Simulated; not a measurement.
# H2O (triplet): one geometry, many settings at distance H1–H2 along a hydrogen transfer = 0.844 Å

Aim: run H2O (triplet) at one geometry under a spread of methods and options, and see what each costs and gives.

The runs use an electronic-structure code, Gaussian basis; the settings change from run to run.

5 further runs of the same task are left out: 4 that didn't finish, 1 set aside as unsound or not needed.

## Step 1: The system

The geometry derives from fragments relaxed apart (PBE0/def2-TZVP) and kept rigid, so it is no stationary point. A hydrogen atom is moved between rigid fragments.

3 atoms, charge 0, spin multiplicity 3.

Atoms are counted from 1 here; the program's logs count them from 0.

Bond lengths: H1–H2 0.844 Å, H2–O3 1.122 Å. Angles: H1–H2–O3 180.0°.

## Step 2: CCSD on UHF/6-31++G**

in.yaml

```yaml
crystal:
  periodic: [false, false, false]
  atoms:
    - {symbol: H, position_ang: [0.000000, 0.000000, -0.936667]}
    - {symbol: H, position_ang: [0.000000, 0.000000, -0.092667]}
    - {symbol: O, position_ang: [0.000000, 0.000000, 1.029333]}
basis:
  gaussian: {orbitals: "6-31++G**"}
magnetization: {spin_polarized: true, initial_magnetization: 2}
correlation: {method: ccsd, electrons: all}
output: {forces: true}
```

Launch:

```bash
$ dft run in.yaml --threads 1 --pin off --events-out ev --progress --plain --max-ram 2393MiB
```

Log, shortened:

```text
Functional definition: HF
  name "HF"
  cite "Fock, Z. Phys. 61, 126 (1930) doi:10.1007/BF01340294"
  parent pbe
[...]
281 factors; integrals over basis functions are off by at most 8.2e-4 eV
[...]
mean field -2064.26448878 eV, -75.8603207538 hartree, gradient 2.4e-6 eV, S^2 2.041499; 5 other end points of the search recorded, 0 dependent functions left out
determinant -2064.26448878 eV, -75.8603207538 hartree, with singles and doubles -2068.97360481 eV, -76.0333775761 hartree
determinant -2062.65162624 eV, -75.8010491487 hartree, with singles and doubles -2066.83542534 eV, -75.9548009297 hartree
reference -2064.26448878 eV, -75.8603207538 hartree; 6, 4 occupied and 25, 27 virtual orbitals, 281 factors
second order -4.14700717 eV of doubles, -0.00000000 eV of singles
cycle   1  -4.70866887 eV  change   -1.9e-1 eV  update   2.6e-2
[...]
cycle  12  -4.74231710 eV  change   -6.9e-7 eV  update   5.7e-7
[...]
Total energy: -2069.00680588 eV, -76.0345976929 hartree
Atom 0 at     0.000000     0.000000    -0.936667 Å, force    -0.000000    -0.000000    -1.664948 eV/Å
Atom 1 at     0.000000     0.000000    -0.092667 Å, force     0.000000     0.000000     0.166503 eV/Å
Atom 2 at     0.000000     0.000000     1.029333 Å, force     0.000000     0.000000     1.498446 eV/Å
Dipole moment:    -0.000000    -0.000000    -0.259320 e Å
```

Wall time 1.2 s (1 thread of Arm Neoverse V1, shared host).

From the report: ⟨S²⟩ of the determinant 2.041 (pure triplet: 2.00); correlation -4.7423 eV; T1 0.019; largest double amplitude 0.05.

## Step 3: NEVPT4(SD)(2,7)/6-31G

in.yaml

```yaml
crystal:
  periodic: [false, false, false]
  atoms:
    - {symbol: H, position_ang: [0.000000, 0.000000, -0.936667]}
    - {symbol: H, position_ang: [0.000000, 0.000000, -0.092667]}
    - {symbol: O, position_ang: [0.000000, 0.000000, 1.029333]}
basis:
  gaussian: {orbitals: 6-31G}
magnetization: {spin_polarized: false, initial_magnetization: 2}
correlation: {method: fic_nevpt4_sd, electrons: all, active_space: {window: {electrons: 2, orbitals: 7}}}
```

Same command.

Log, shortened:

```text
Functional definition: HF
  name "HF"
  cite "Fock, Z. Phys. 61, 126 (1930) doi:10.1007/BF01340294"
  parent pbe
[...]
139 factors; integrals over basis functions are off by at most 8.4e-4 eV
[...]
mean field -2063.29650472 eV, -75.8247479959 hartree, gradient 1.2e-6 eV, S^2 2.000000; 6 other end points of the search recorded, 0 dependent functions left out
reference -2063.29650472 eV, -75.8247479959 hartree; 6, 4 occupied and 7, 9 virtual orbitals, 139 factors
state -2063.40580067 eV, -75.8287645480 hartree
state -2063.40580067 eV, -75.8287645480 hartree; corrected -2066.34138296 eV, -75.9366452071 hartree
WARN: 3 active orbitals are nearly empty or full. The corrections depend on them more than the energy does, and are more stable in an active space without them
Total energy: -2066.34138296 eV, -75.9366452071 hartree
```

Run time: 0.88 s. Hardware: 1 thread of Arm Neoverse V1, shared host.

From the report: 16 determinants; active occupations 1.00, 1.00, 0.00, 0.00, 0.00, 0.00, 0.00. The report marks this result as in doubt.

## Step 4: CCSD on ROHF/cc-pVTZ

in.yaml

```yaml
crystal:
  periodic: [false, false, false]
  atoms:
    - {symbol: H, position_ang: [0.000000, 0.000000, -0.936667]}
    - {symbol: H, position_ang: [0.000000, 0.000000, -0.092667]}
    - {symbol: O, position_ang: [0.000000, 0.000000, 1.029333]}
basis:
  gaussian: {orbitals: cc-pVTZ}
magnetization: {spin_polarized: false, initial_magnetization: 2}
correlation: {method: ccsd, electrons: outside_noble_gas}
scf: {omitted_lower_state_checks: [cluster_reference]}
```

Launched as before.

Log, shortened:

```text
Functional definition: HF
  name "HF"
  cite "Fock, Z. Phys. 61, 126 (1930) doi:10.1007/BF01340294"
  parent pbe
[...]
332 factors; integrals over basis functions are off by at most 1.2e-3 eV
[...]
mean field -2064.51021698 eV, -75.8693510986 hartree, gradient 5.0e-6 eV, S^2 2.000000; 6 other end points of the search recorded, 0 dependent functions left out
1 core orbitals not correlated: weight in the atoms' cores, before any rotation towards them, 1.000 or more for the frozen orbitals, at most 0.000 for the correlated occupied ones
reference -2064.51021698 eV, -75.8693510986 hartree; 5, 3 occupied and 52, 54 virtual orbitals, 332 factors
second order -5.86683460 eV of doubles, -0.27457890 eV of singles
cycle   1  -6.41494834 eV  change   -2.7e-1 eV  update   4.5e-2
[...]
cycle  10  -6.59607367 eV  change    9.7e-7 eV  update   3.1e-6
Total energy: -2071.10629065 eV, -76.1117523350 hartree
Checks for a lower state left out: cluster_reference
```

Run time: 1 s. Hardware: 1 thread of Arm Neoverse V1, shared host.

From the report: correlation -6.5961 eV; T1 0.026; largest double amplitude 0.05.

## Step 5: BCCD on UHF/def2-SVPD

in.yaml

```yaml
crystal:
  periodic: [false, false, false]
  atoms:
    - {symbol: H, position_ang: [0.000000, 0.000000, -0.936667]}
    - {symbol: H, position_ang: [0.000000, 0.000000, -0.092667]}
    - {symbol: O, position_ang: [0.000000, 0.000000, 1.029333]}
basis:
  gaussian: {orbitals: def2-SVPD}
magnetization: {spin_polarized: true, initial_magnetization: 2}
correlation: {method: bccd, electrons: outside_noble_gas}
```

Same command.

Log, shortened:

```text
Functional definition: HF
  name "HF"
  cite "Fock, Z. Phys. 61, 126 (1930) doi:10.1007/BF01340294"
  parent pbe
[...]
381 factors; integrals over basis functions are off by at most 9.8e-4 eV
[...]
mean field -2062.58380638 eV, -75.7985568149 hartree, gradient 4.7e-6 eV, S^2 2.042200; 5 other end points of the search recorded, 0 dependent functions left out
determinant -2062.58380638 eV, -75.7985568149 hartree, with singles and doubles -2067.61246777 eV, -75.9833567126 hartree
determinant -2060.87631928 eV, -75.7358078215 hartree, with singles and doubles -2065.41077312 eV, -75.9024459264 hartree
1 core orbitals not correlated: weight in the atoms' cores, before any rotation towards them, 1.000 or more for the frozen orbitals, at most 0.000 for the correlated occupied ones
reference -2062.58380638 eV, -75.7985568149 hartree; 5, 3 occupied and 33, 35 virtual orbitals, 381 factors
second order -4.41629846 eV of doubles, -0.00000000 eV of singles
cycle   1  -5.01241941 eV  change   -1.8e-1 eV  update   2.5e-2
[...]
cycle  10  -5.03162764 eV  change    2.4e-6 eV  update   6.2e-6
Total energy: -2067.61543402 eV, -75.9834657203 hartree
```

Wall time 1.2 s (1 thread of Arm Neoverse V1, shared host).

From the report: ⟨S²⟩ of the determinant 2.042 (pure triplet: 2.00); correlation -5.0316 eV; largest double amplitude 0.06.

## Step 6: The runs in one table

Where basis and cores are those of an earlier UCCSDT(Q)/cc-pVTZ run (-2071.2921 eV), and the state is the same kind, the miss against it is given. † marks a result that the program doubts.

```
                  level         correlated  functions  energy (eV)  from UCCSDT(Q) (meV)    time
  CCSD on UHF/6-31++G**                all         31   -2069.0068                         1.2 s
NEVPT4(SD)(2,7)/6-31G †                all         13   -2066.3414                        0.88 s
   CCSD on ROHF/cc-pVTZ  outside noble gas         58   -2071.1063                 185.8     1 s
  BCCD on UHF/def2-SVPD  outside noble gas         39   -2067.6154                         1.2 s
```

## Step 7: What came out

| quantity | value |
| --- | --- |
| runs | 4 |
| quickest | NEVPT4(SD)(2,7)/6-31G †, 0.88 s |
| slowest | CCSD on UHF/6-31++G**, 1.2 s |

Total energies in different bases, with other cores or another treatment of relativity can't be set against each other. The times lie within a factor of two.
